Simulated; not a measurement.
RbMnF3 (cubic perovskite, Pm-3m), the unnamed program at the r²SCAN level (PAW). The conduction-band minimum lies at Γ, with 1 equivalent valley. Second derivatives d²E/dk² of the lowest band at one valley (eV·Å²), along Cartesian directions:

```
direction  d²E/dk²
---------  -------
[100]        15.93
[010]        15.93
[001]        15.93
[110]        15.93
[101]        15.93
[011]        15.93
```

Task: Find the principal effective masses, the density-of-states mass and the conductivity mass.

Result: Off-diagonal terms follow from H_xy = H[110] − (H_xx + H_yy)/2, and m*/mₑ = 7.620 eV·Å² over each eigenvalue: 0.48, 0.48, 0.48. One valley's DOS mass (m₁m₂m₃)^(1/3) = 0.48, conductivity mass 3/(Σ 1/mᵢ) = 0.48 mₑ.

Task: What effective density of states Nc follows at 300 K for parabolic valleys?

Result: Nc = 2.509e19 × 1 × (0.48)^(3/2) ≈ 8.3e18 cm⁻³.

A phase with this formula and space group has been measured at room temperature (as given in R. M. Dubrovin, A. C. Garcia-Castro, N. V. Siverin et al., Physical review. B. (2021), arXiv:2110.13026). The r²SCAN relaxation kept the symmetry of its start, as lowered by the spin order; its stability against distortions is not shown here. Spin order of the final state: antiferromagnetic, chosen from 4 collinear starts compared on coarse meshes (ties went to the first, and starts can fall back to one state), not a proven ground state. Other orbital occupations within this spin state were not tried. No Hubbard U is applied. Point labels and valley counts follow the cell and symmetry of the run, lower than the named group. Scalar-relativistic: spin–orbit coupling is off unless named, which matters more the heavier the elements.

Potentials: the later of the program's two PAW sets.

Edges and masses are those of Kohn–Sham bands, whose gap is no quasiparticle gap.
